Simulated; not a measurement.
With plane-wave PAW PBE, TiPbO$_{3}$ in the cubic perovskite structure (Pm-3m) relaxes to a = 3.967 Å. Pb has 12 nearest neighbours from 2.80 Å (cuboctahedral); Ti has 6 nearest neighbours from 1.98 Å (octahedral). Against the elements it lies at -2.25 eV/atom, with no fitted shifts.

It is gapped at this level: 1.66 eV (smallest direct gap 1.66 eV). The valence maximum lies at X and the conduction minimum at Γ. HSE06 on the same cell gives 2.75 eV. Gap from PBE with spin–orbit coupling: 1.62 eV. The hole mass is 0.24, 0.77, 0.77 mₑ (principal values).

The bulk modulus is 1730 kbar. The relaxed-ion elastic constants in GPa are C11 = 282, C12 = 119, C44 = 97.7. The elastic constants imply a Debye temperature near 480 K. Perturbation theory gives ε∞ = 8.50. Born charges are Pb +3.86, Ti +7.27, O -3.71 e. The phonon dispersion is unstable, down to 193i cm⁻¹. Without the LO–TO term the highest mode at Γ lies at 460 cm⁻¹. Bader charges are Pb +1.39, Ti +2.25, O -1.21 e.

Measured, for comparison: a (Å) 3.930 [0 K or low temperature; 0 K; as given in D. I. Bilc, R. Orlando, R. Shaltaf et al., Physical Review B (2008), arXiv:0805.0753] against 3.967. The calculation is for a static lattice.

This is a known high-temperature phase of the composition, computed here at zero pressure and temperature. Symmetry was held in the PBE relaxation. No spin polarisation was allowed. The references are the lowest solids computed at this level, not always the standard phases (solids in place of the gases). Scalar-relativistic: spin–orbit coupling is off unless named, which matters more the heavier the elements.

Potentials: the later of the program's two PAW sets.
